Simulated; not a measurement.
Results of PBE0-D3(BJ) (PAW) for rock-salt SrTe.

Numerical settings: plane-wave cutoff 460 eV, 8×8×8 k mesh, Fermi–Dirac smearing 0.01 eV, scalar-relativistic PAW data made under PBE.

Cell (relaxed at this level):

```xyz
2
Lattice="0.0000 3.2920 3.2920 3.2920 0.0000 3.2920 3.2920 3.2920 0.0000" Properties=species:S:1:pos:R:3 pbc="T T T"
Sr     0.0000     0.0000     0.0000
Te     3.2920     3.2920     3.2920
```

Q: Predict the bulk modulus B0, band gap, smallest direct gap on the k points sampled and direct gap at Γ.

A: 
- bulk modulus B0: 38.5 GPa
- band gap: 2.98 eV (on the SCF k mesh)
- smallest direct gap on the k points sampled: 3.86 eV
- direct gap at Γ: 4.50 eV

Measured, for comparison: bulk modulus 39.5 GPa (temperature not stated, not corrected to a static lattice; as tabulated in Roshan et al. (2021), arXiv:2110.13857). Computed (rounded) less measured: bulk modulus -3 %.

Spin–orbit coupling is not included; with these elements it can move the gap by several tenths of an eV or more.

The computed numbers hold no vibrational or temperature effects.
